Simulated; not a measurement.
## How far a parabola holds: energy against volume of zinc-blende CuBr

Zinc-blende CuBr was calculated with r²SCAN (PAW). Run with plane-wave cutoff 560 eV, 10×10×10 k mesh, Fermi–Dirac smearing 0.01 eV, no spin polarisation, scalar-relativistic PAW data made under PBE. The cell has no free parameter but its volume, all volumes share cutoff and mesh, and the runs aren't spin-polarised. Energies are free energies at the run's smearing, counted from the lowest row; static lattice.

| V (Å³/atom) | E (meV/atom) |
|---|---|
| 21.258 | ? |
| 21.711 | 6.04 |
| 22.163 | 1.44 |
| 22.615 | 0.00 |
| 23.068 | 1.36 |
| 23.520 | 5.20 |

The 5 complete rows are fitted with a parabola, E against V. With u = V - 22.6, the rows have u = -0.8890, -0.4370, 0.0150, 0.4680, 0.9200. Least squares gives E = 0.003 - 0.6022·u + 6.8741·u². Residuals (row less fit): 0.069, -0.139, 0.004, 0.133, -0.067; standard error 0.152 (degrees of freedom: 2). The fitted curve has its minimum at V = 22.6, where E = -0.01. Its curvature is d²E/dV² = 2 × 6.8741 meV/Å⁶, so B = V0·d²E/dV² × 0.1602 = 49.9 GPa.

Problem. What does the fit predict for E at V = 21.258, and how far is the calculated value from it?

Solution. u = -1.3420, so E = 0.003 - 0.6022 × (-1.3420) + 6.8741 × (-1.3420)² = 13.191 meV/atom. The calculation gives 14.21 meV/atom, 1.019 meV/atom above the prediction (7.2 % of the range of E in the table). The row lies outside the fitted rows, so this is an extrapolation. From the scatter of the fitted rows alone, a prediction at this place has a standard error of 0.361 meV/atom, so the miss is 2.8 times that.

The residuals are curvature that a parabola lacks, not noise. A solid that stiffens under compression and softens on expansion lies above the parabola at the compressed end and under it at the expanded end, as this row does. A third-order Birch-Murnaghan fit to the whole scan has B0 = 49.5 GPa. Only scans are tabulated whose curvature falls smoothly with volume, and where the parabola meets the shown rows within 5 % of their range and misses the end by 0.1 meV or more.

Measured, for comparison: bulk modulus 36.6 GPa (temperature not stated, not corrected to a static lattice; as tabulated in Gopakumar et al. (2017), arXiv:1612.07068). Computed less measured: bulk modulus +35 %.

The program is a quantum-chemistry and plane-wave code.
